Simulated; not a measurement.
**H₃S+ (singlet): trial inputs and their diagnosis at distance S1–H2 = 4.667 Å**

2 inputs are run for H₃S+ (singlet) as typed; the log has to tell whether the result can be used and what must change.

Method: the settings change from run to run; program: unnamed code, Gaussian basis.

13 further runs of the same task are left out: 12 that didn't finish, 1 set aside as unsound or not needed.

## (1) What is computed

The geometry derives from a PBE0/def2-TZVP stationary point (not a proven minimum). One bond is set to the value named and the two fragments are kept rigid.

4 atoms, charge 1, spin multiplicity 1.

Atoms are counted from 1 here; the program's logs count them from 0.

Bond lengths: S1–H3 1.357 Å, S1–H4 1.357 Å. Angles: H3–S1–H4 94.1°.

## (2) Attempt 1

in.yaml reads:

```yaml
crystal:
  periodic: [false, false, false]
  atoms:
    - {symbol: S, position_ang: [-0.079707, -0.000845, -0.113707]}
    - {symbol: H, position_ang: [3.851015, 0.040948, 2.401957]}
    - {symbol: H, position_ang: [-0.668255, 0.986610, 0.607706]}
    - {symbol: H, position_ang: [-0.647074, -1.000678, 0.607626]}
basis:
  gaussian: {orbitals: def2-SVP}
total_charge: 1
correlation: {method: sc_nevpt2, electrons: all, active_space: {window: {electrons: 2, orbitals: 2}, places: [1, 2]}}
```

The run is started by

```
$ dft run in.yaml --threads 1 --pin off --events-out ev --progress --plain --max-ram 2393MiB
```

Standard output:

```text
Error: invalid value for `correlation.active_space`: name one of window, places and ras
```

Wall time 0.07 s (1 thread of AMD EPYC, shared host).

What is wrong: The run was refused. The active space is defined twice. To mend it, keep one definition.

## (3) Attempt 2

in.yaml reads:

```yaml
crystal:
  periodic: [false, false, false]
  atoms:
    - {symbol: S, position_ang: [-0.150622, -0.001597, -0.214872]}
    - {symbol: H, position_ang: [7.277263, 0.077379, 4.538978]}
    - {symbol: H, position_ang: [-1.262801, 1.864397, 1.148382]}
    - {symbol: H, position_ang: [-1.222776, -1.890981, 1.148231]}
basis:
  gaussian: {orbitals: cc-pVDZ}
total_charge: 1
correlation: {active_space: {window: {electrons: 8, orbitals: 7}}}
output: {forces: true}
```

Launched as before.

Standard output:

```text
Functional definition: HF
  name "HF"
  cite "Fock, Z. Phys. 61, 126 (1930) doi:10.1007/BF01340294"
  parent pbe
  exchange = exact_x
  correlation = 0
324 factors; integrals over basis functions are off by at most 3.1e-4 eV
mean field evaluation 1: about -10827.7839 eV, gradient 4.4e1 eV
mean field evaluation 2: about -10827.7900 eV, gradient 4.4e1 eV
mean field evaluation 4: about -10837.7335 eV, gradient 1.7e1 eV
mean field evaluation 8: about -10824.4534 eV, gradient 2.4e1 eV
mean field evaluation 16: about -10839.9457 eV, gradient 3.5e-1 eV
mean field evaluation 32: about -10835.3782 eV, gradient 1.6e1 eV
mean field evaluation 64: about -10839.9635 eV, gradient 1.9e-3 eV
mean field evaluation 96: about -10839.9619 eV, gradient 2.1e-1 eV
mean field evaluation 128: about -10839.9497 eV, gradient 1.3e-1 eV
mean field evaluation 160: about -10839.9630 eV, gradient 2.2e-2 eV
mean field evaluation 192: about -10839.9635 eV, gradient 3.3e-2 eV
mean field evaluation 224: about -10839.8613 eV, gradient 6.6e-1 eV
mean field evaluation 256: about -10824.6849 eV, gradient 2.3e1 eV
mean field -10839.96348618 eV, -398.3613105261 hartree, gradient 9.0e-6 eV, S^2 0.000000; 11 other end points of the search recorded, 0 dependent functions left out
reference -10839.96348618 eV, -398.3613105261 hartree; 9, 9 occupied and 24, 24 virtual orbitals, 324 factors
state -10848.76062069 eV, -398.6845992563 hartree
the calculation of the forces begins
Total energy: -10848.76062069 eV, -398.6845992563 hartree
Atom 0 at    -0.150622    -0.001597    -0.214872 Å, force    -0.879727    -0.009420     1.098085 eV/Å
Atom 1 at     7.277263     0.077379     4.538978 Å, force    -0.000039    -0.000000    -0.000024 eV/Å
Atom 2 at    -1.262801     1.864397     1.148382 Å, force     0.448181    -0.773907    -0.549062 eV/Å
Atom 3 at    -1.222776    -1.890981     1.148231 Å, force     0.431584     0.783328    -0.549000 eV/Å
Dipole moment:    -0.508775    -0.005418    -0.101290 e Å
```

Wall time 8.5 s (1 thread of AMD EPYC, shared host).

**Diagnosis.** The run converged, which proves nothing about the input. The coordinates are scaled by the bohr-ångström factor. The shortest distance is 2.56 Å, against 1.36 Å in the geometry of step 1. Its energy belongs to another geometry. To mend it, restore the coordinates in ångström.

## (4) Summary

| attempt | level | ended | cause | time |
| --- | --- | --- | --- | --- |
| 1 | NEVPT2(2,2)/def2-SVP | refused | the active space is defined twice | 0.07 s |
| 2 | CASSCF(8,7)/cc-pVDZ | converged | the coordinates are scaled by the bohr-ångström factor | 8.5 s |

1 refused, 1 converged. The input that converges on a wrong geometry or spin is the dangerous one: no error points at it, so geometry and ⟨S²⟩ have to be checked.
